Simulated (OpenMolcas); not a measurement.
**HF/ANO-R2 (DKH2, RICD fitting) run of CHCl2F (dichlorofluoromethane)**

Aim: the vertical electron affinity of CHCl2F (dichlorofluoromethane) at HF/ANO-R2 (DKH2, RICD fitting), from 2 runs. 

The calculation is run with OpenMolcas 26.06.

**Measured values to compare with.**

NIST CCCBDB quotes, for the gas: dipole moment 1.29 D.

How close the calculation comes is told below.

## Step 1: The structure to begin with

CHCl2F has 5 atoms, charge 0, and is taken as a singlet. SMILES: `FC(Cl)Cl`. The coordinates come from a PBE0-D4/def2-TZVP relaxation.

Bond lengths: F1–C2 1.340 Å, C2–Cl3 1.759 Å, C2–Cl4 1.759 Å, C2–H5 1.088 Å. Angles: F1–C2–Cl3 109.4°, F1–C2–Cl4 109.4°, Cl3–C2–Cl4 111.6°, F1–C2–H5 109.7°, Cl3–C2–H5 108.4°, Cl4–C2–H5 108.4°.

## Step 2: Energy and forces at HF/ANO-R2 (DKH2, RICD fitting)

File job.input:

```
* CHCl2F Hartree-Fock
>>> EXPORT MOLCAS_PRINT=2

&gateway
 coord
 5
 bohr
 F     -1.11607225     0.25038871     2.32511902
 C      0.01209425     0.18783878     0.05801459
 Cl     2.75881117    -1.67580913     0.23980625
 Cl    -2.11724915    -0.99248416    -2.20549936
 H      0.55671332     2.09079298    -0.49605311
 basis = ANO-R2
 group = NoSym
 ricd

&seward
 relativistic = R02O02
 expert

&scf
 prorbitals = 1 1

&alaska
```

Launch:

```console
$ export MOLCAS_MEM=1860
$ pymolcas job.input > job.log
```

Standard output:

```text
--- Start Module: gateway ---
[...]
--- Stop Module: gateway /rc=_RC_ALL_IS_WELL_ ---
[...]
 ###    WARNING:  EXPERT option is ON!                                       ###
 ###############################################################################
               SEWARD will generate:
[...]
      Basis functions          158
[...]
--- Start Module: scf ---
[...]
       Convergence after  11 Iterations
[...]
::    Total SCF energy                              -1059.8910187066
[...]
      Total spin, S                                     0.0000000000
[...]
      Total electronic charge=   50.000000
      Total            charge=   -0.000000
[...]
      Dipole Moment (debye):
      Origin of the operator (angstrom)=    0.0101   -0.4370   -0.1265
                   X=  4.8576E-01               Y=  1.1630E+00               Z= -6.4362E-01           Total=  1.4152E+00
      Quadrupole Moment (debye*angstrom):
[...]
--- Stop Module: scf /rc=_RC_ALL_IS_WELL_ ---
[...]
--- Start Module: alaska ---
[...]
 *              Molecular gradients               *
 **************************************************
  Irreducible representation: a
 ------------------------------------------------------------------------------------------
                              X                       Y                       Z
 ------------------------------------------------------------------------------------------
  F1               -7.07918583079881E-03    6.78612579966043E-04    1.43079670513941E-02
  C2                2.00691722866031E-03   -7.27393393110720E-03   -6.03924905973541E-03
  CL3               2.88783540954540E-03   -1.72636700777495E-03   -1.03178182775743E-03
  CL4              -1.22615435868667E-03   -1.15549531448433E-03   -3.09616377365174E-03
  H5                3.41058755155332E-03    9.47718367343775E-03   -4.14077239029087E-03
 ------------------------------------------------------------------------------------------
--- Stop Module: alaska /rc=_RC_ALL_IS_WELL_ ---
[...]
```

Wall time 44 s (1 thread of Arm Neoverse V1, shared host); peak memory 0.51 GiB.

## Step 3: The doublet anion at the same level

File job.inp:

```
>>> EXPORT MOLCAS_PRINT=2
&gateway
coord
5
bohr
F     -1.11607225     0.25038871     2.32511902
C      0.01209425     0.18783878     0.05801459
Cl     2.75881117    -1.67580913     0.23980625
Cl    -2.11724915    -0.99248416    -2.20549936
H      0.55671332     2.09079298    -0.49605311
basis = ANO-R2
group = NoSym
ricd
&seward
relativistic = R02O02
expert
&scf
uhf
charge = -1
spin = 2
prorbitals = 1 1
&alaska
```

Launch:

```console
$ export MOLCAS_MEM=1860
$ pymolcas job.inp > job.log
```

Standard output:

```text
--- Start Module: gateway ---
[...]
--- Stop Module: gateway /rc=_RC_ALL_IS_WELL_ ---
[...]
 ###    WARNING:  EXPERT option is ON!                                       ###
 ###############################################################################
               SEWARD will generate:
[...]
      Basis functions          158
[...]
--- Start Module: scf ---
[...]
       Convergence after  19 Iterations
[...]
::    Total SCF energy                              -1059.8196970180
[...]
      Total spin, S                                     0.5005228284
[...]
      Total electronic charge=   51.000000
      Total            charge=   -1.000000
[...]
      Dipole Moment (debye):
      Origin of the operator (angstrom)=    0.0101   -0.4370   -0.1265
                   X= -1.4805E+00               Y= -8.5803E+00               Z=  5.5394E-01           Total=  8.7247E+00
      Center of Charge (angstrom)
[...]
--- Stop Module: scf /rc=_RC_ALL_IS_WELL_ ---
[...]
--- Start Module: alaska ---
[...]
 *              Molecular gradients               *
 **************************************************
  Irreducible representation: a
 ------------------------------------------------------------------------------------------
                              X                       Y                       Z
 ------------------------------------------------------------------------------------------
  F1               -4.56219421313264E-03    7.09770557801548E-03    1.10852955278098E-02
  C2                3.12560230643522E-03   -1.49576848558457E-02   -1.04221619012290E-02
  CL3              -1.84625707416686E-03    7.17727559839965E-03   -2.44813787667120E-03
  CL4               4.56987418538901E-03    6.27250821423786E-03    7.68356044158480E-04
  H5               -1.28702520484836E-03   -5.58980453485436E-03    1.01664820599479E-03
 ------------------------------------------------------------------------------------------
--- Stop Module: alaska /rc=_RC_ALL_IS_WELL_ ---
[...]
```

Wall time 72 s (1 thread of Arm Neoverse V1, shared host); peak memory 0.51 GiB.

## Step 4: Outcome

At HF/ANO-R2 (DKH2, RICD fitting):

| quantity | value |
| --- | --- |
| singlet CHCl2F: total energy | -1059.89102 Eh |
| singlet CHCl2F: dipole moment | 1.42 D |
| singlet CHCl2F: HOMO energy | -12.49 eV |
| singlet CHCl2F: LUMO energy | 2.16 eV |
| singlet CHCl2F: HOMO–LUMO gap | 14.65 eV |
| singlet CHCl2F: largest force on an atom | 0.822 eV/Å |
| doublet anion: total energy | -1059.81970 Eh |
| doublet anion: HOMO energy (highest over α and β) | 1.71 eV |
| doublet anion: LUMO energy (lowest over α and β) | 7.48 eV |
| doublet anion: ⟨S²⟩ | 0.751 |
| doublet anion: largest force on an atom | 0.951 eV/Å |
| vertical electron affinity (to the doublet anion) | -1.941 eV |

In words: The anion lies 1.94 eV (187 kJ/mol) above the neutral: the electron isn't bound at this level, and such a value depends on the basis. Without diffuse functions anions come out too high. Hartree–Fock misses the correlation that binds many anions. The largest force (singlet CHCl2F) is 0.82 eV/Å: the shape isn't a stationary point for this species at this level. Mulliken charges (singlet CHCl2F) run from -0.23 on F1 to +0.19 on C2. At HF/ANO-R2: The measured dipole moment is 1.29 D (NIST CCCBDB); the computed value is 0.13 D (10 %) too high. The HOMO (doublet anion) lies at positive energy, 1.71 eV: the electron is unbound at this level or held by a compact basis; values depend on the basis.
